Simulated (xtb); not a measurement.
xtb input (GFN2-xTB):

```bash
xtb mol.xyz --gfn 2 --ohess tight --chrg -1 --uhf 1
```
mol.xyz:
```
8

C     -0.77061947     0.10763374    -0.04424526
C      0.71580937    -0.07461802    -0.01093474
H     -1.19594868    -0.56415970    -0.71898774
H     -0.98259604     1.16017145    -0.30625554
H     -1.17531402    -0.06822167     0.95124487
H      0.98405395    -1.09726725     0.30349347
H      1.19040866     0.53366922     0.69979117
H      1.21406271     0.12419973    -0.98000941
```

Output (the ethane radical anion does not stay intact in this optimisation: one C–H bond breaks and H8 leaves with a charge of −0.72 e, so the energies, frequencies and thermochemistry below are those of a complex of an ethyl radical and a hydride ion):

```
-----------------------------------------------------------
     |                   =====================                   |
     |                           x T B                           |
     |                   =====================                   |
     |                         S. Grimme                         |
     |          Mulliken Center for Theoretical Chemistry        |
     |                    University of Bonn                     |
      -----------------------------------------------------------

   xtb is free software: you can redistribute it and/or modify it under
   the terms of the GNU Lesser General Public License as published by
   the Free Software Foundation, either version 3 of the License, or
   (at your option) any later version.

   xtb is distributed in the hope that it will be useful,
   but WITHOUT ANY WARRANTY; without even the implied warranty of
   MERCHANTABILITY or FITNESS FOR A PARTICULAR PURPOSE.  See the
   GNU Lesser General Public License for more details.

   Cite this work as:
   * C. Bannwarth, E. Caldeweyher, S. Ehlert, A. Hansen, P. Pracht,
     J. Seibert, S. Spicher, S. Grimme, WIREs Comput. Mol. Sci., 2020, 11,
     e01493. DOI: 10.1002/wcms.1493

   for GFN2-xTB:
   * C. Bannwarth, S. Ehlert and S. Grimme., J. Chem. Theory Comput., 2019,
     15, 1652-1671. DOI: 10.1021/acs.jctc.8b01176
   for GFN1-xTB:
   * S. Grimme, C. Bannwarth, P. Shushkov, J. Chem. Theory Comput., 2017,
     13, 1989-2009. DOI: 10.1021/acs.jctc.7b00118
   for GFN0-xTB:
   * P. Pracht, E. Caldeweyher, S. Ehlert, S. Grimme, ChemRxiv, 2019, preprint.
     DOI: 10.26434/chemrxiv.8326202.v1
   for GFN-FF:
   * S. Spicher and S. Grimme, Angew. Chem. Int. Ed., 2020, 59, 15665-15673.
     DOI: 10.1002/anie.202004239

   for ALPB and GBSA implicit solvation:
   * S. Ehlert, M. Stahn, S. Spicher, S. Grimme, J. Chem. Theory Comput.,
     2021, 17, 4250-4261. DOI: 10.1021/acs.jctc.1c00471

   for ddCOSMO and CPCM-X implicit solvation:
   * M. Stahn, S. Ehlert, S. Grimme, J. Phys. Chem. A,
     2023, XX, XXXX-XXXX. DOI: 10.1021/acs.jpca.3c04382

   for DFT-D4:
   * E. Caldeweyher, C. Bannwarth and S. Grimme, J. Chem. Phys., 2017,
     147, 034112. DOI: 10.1063/1.4993215
   * E. Caldeweyher, S. Ehlert, A. Hansen, H. Neugebauer, S. Spicher,
     C. Bannwarth and S. Grimme, J. Chem. Phys., 2019, 150, 154122.
     DOI: 10.1063/1.5090222
   * E. Caldeweyher, J.-M. Mewes, S. Ehlert and S. Grimme, Phys. Chem. Chem. Phys.
     2020, 22, 8499-8512. DOI: 10.1039/D0CP00502A

   for sTDA-xTB:
   * S. Grimme and C. Bannwarth, J. Chem. Phys., 2016, 145, 054103.
     DOI: 10.1063/1.4959605

   in the mass-spec context:
   * V. Asgeirsson, C. Bauer and S. Grimme, Chem. Sci., 2017, 8, 4879.
[...]
   center of mass at/Å    :       -0.0609019      -0.0143960       0.1209770
  moments of inertia/u·Å² :        0.9452252E+01   0.2563092E+02   0.2861244E+02
rotational constants/cm⁻¹ :        0.1783451E+01   0.6577068E+00   0.5891715E+00

 * 6 selected distances

     #   Z          #   Z                                           value/Å
     1   6 C        2   6 C                                       1.4841783 (max)
     1   6 C        3   1 H                                       1.0909723
     1   6 C        4   1 H                                       1.0910659
     1   6 C        5   1 H                                       1.1160753
     2   6 C        6   1 H                                       1.0787479 (min)
     2   6 C        7   1 H                                       1.0787630

 * 2 distinct bonds (by element types)

   Z      Z             #   av. dist./Å        max./Å        min./Å
   1 H    6 C           5     1.0911249     1.1160753     1.0787479
   6 C    6 C           1     1.4841783     1.4841783     1.4841783

           -------------------------------------------------
          |               Frequency Printout                |
           -------------------------------------------------
 projected vibrational frequencies (cm⁻¹)
eigval :       -0.00    -0.00    -0.00    -0.00     0.00     0.00
eigval :      176.34   253.26   447.70   533.63   679.50   843.38
eigval :     1031.05  1104.79  1192.23  1385.60  1453.25  1507.05
eigval :     1508.51  2601.42  2969.01  2974.35  3054.62  3068.16
 reduced masses (amu)
   1:  7.95   2:  4.69   3:  6.97   4:  9.29   5:  8.78   6:  5.79   7:  1.22   8:  3.00
   9:  1.49  10:  3.13  11:  1.08  12:  1.38  13:  3.79  14: 10.10  15:  4.65  16:  2.77
  17:  2.35  18:  1.59  19:  1.69  20:  1.64  21:  1.89  22:  1.44  23:  1.42  24:  2.11
 IR intensities (km·mol⁻¹)
   1:132.30   2: 54.71   3: 59.28   4: 46.14   5: 12.97   6:159.21   7:134.35   8:305.38
Molecule has the following symmetry elements: (sigma)
It seems to be the Cs point group
   9: 24.61  10:178.94  11:578.93  12:  1.62  13: 18.09  14:  0.00  15:  9.05  16: 56.49
  17:  5.80  18:  6.61  19: 11.36  20:475.66  21: 83.68  22: 67.00  23:105.92  24:202.84
 Raman intensities (Ä⁴*amu⁻¹)
   1:  0.00   2:  0.00   3:  0.00   4:  0.00   5:  0.00   6:  0.00   7:  0.00   8:  0.00
   9:  0.00  10:  0.00  11:  0.00  12:  0.00  13:  0.00  14:  0.00  15:  0.00  16:  0.00
  17:  0.00  18:  0.00  19:  0.00  20:  0.00  21:  0.00  22:  0.00  23:  0.00  24:  0.00
 output can be read by thermo (or use thermo option).
 writing <g98.out> molden fake output.
 recommended (thermochemical) frequency scaling factor: 1.0
           -------------------------------------------------
          |             Thermodynamic Functions             |
           -------------------------------------------------

cs  symmetry found (for desy threshold:  0.10E+00) used in thermo

          ...................................................
          :                      SETUP                      :
          :.................................................:
          :  # frequencies                          18      :
          :  # imaginary freq.                       0      :
          :  linear?                             false      :
          :  only rotor calc.                    false      :
          :  symmetry                               cs      :
          :  rotational number                       1      :
          :  scaling factor                  1.0000000      :
          :  rotor cutoff                   50.0000000 cm⁻¹ :
          :  imag. cutoff                  -20.0000000 cm⁻¹ :
          :.................................................:

    mode    ω/cm⁻¹     T·S(HO)/kcal·mol⁻¹    T·S(FR)/kcal·mol⁻¹   T·S(vib)
   ------------------------------------------------------------------------
       1    176.34    -0.70565 ( 99.36%)    -0.68183 (  0.64%)    -0.70550
       2    253.26    -0.50918 ( 99.85%)    -0.57501 (  0.15%)    -0.50928
   ------------------------------------------------------------------------

   temp. (K)  partition function   enthalpy   heat capacity  entropy
                                   cal/mol     cal/K/mol   cal/K/mol   J/K/mol
 298.15  VIB   3.26                 1150.028      8.792      6.205
         ROT  0.636E+04              888.752      2.981     20.385
         INT  0.207E+05             2038.781     11.773     26.590
         TR   0.160E+27             1481.254      4.968     36.120
         TOT                        3520.0346    16.7410    62.7100   262.3788

       T/K    H(0)-H(T)+PV         H(T)/Eh          T*S/Eh         G(T)/Eh
   ------------------------------------------------------------------------
    298.15    0.560953E-02    0.666276E-01    0.297956E-01    0.368321E-01
   ------------------------------------------------------------------------

         :::::::::::::::::::::::::::::::::::::::::::::::::::::
         ::                  THERMODYNAMIC                  ::
         :::::::::::::::::::::::::::::::::::::::::::::::::::::
         :: total free energy          -7.335081302398 Eh   ::
         ::.................................................::
         :: total energy               -7.371913373572 Eh   ::
         :: zero point energy           0.061018107160 Eh   ::
         :: G(RRHO) w/o ZPVE           -0.024186035986 Eh   ::
         :: G(RRHO) contrib.            0.036832071174 Eh   ::
         :::::::::::::::::::::::::::::::::::::::::::::::::::::

optimized geometry written to: xtbopt.xyz

           -------------------------------------------------
          | TOTAL ENERGY               -7.371913373572 Eh   |
          | TOTAL ENTHALPY             -7.305285734257 Eh   |
          | TOTAL FREE ENERGY          -7.335081302398 Eh   |
          | GRADIENT NORM               0.000266945933 Eh/α |
          | HOMO-LUMO GAP              10.136650624007 eV   |
           -------------------------------------------------

------------------------------------------------------------------------
Note: The following floating-point exceptions are signalling: IEEE_UNDERFLOW_FLAG IEEE_DENORMAL
normal termination of xtb
------------------------------------------------------------------------
 total:
 SCF:
 ANC optimizer:
 analytical hessian:
```
